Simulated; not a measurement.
For rock-salt ScN, PBE-D4 (plane waves, PAW) gives:

| Quantity | Value |
|---|---|
| lattice parameter a | 4.469 Å |
| bulk modulus | 209 GPa |

**Question.** What does Hartree–Fock (plane waves, PAW) give for the same quantities?

**Answer.** 
- lattice constant a: 4.562 Å (rises by 2.1 %)
- bulk modulus: 218 GPa (rises by 4.3 %)

For comparison: lattice constant a 4.501 Å (measured, room temperature, not corrected to a static lattice, our sources range from 4.500 to 4.520; as tabulated in Ekuma et al. (2012), arXiv:1206.4277).

Changes are worked out from the printed values.

Unless a cell is named, each level is at its own relaxed cell (PBE-D4 11.15, Hartree–Fock 11.87 Å³/atom).

The program's density-functional and Hartree–Fock values are scalar-relativistic unless marked +SOC, with PAW data made under PBE.
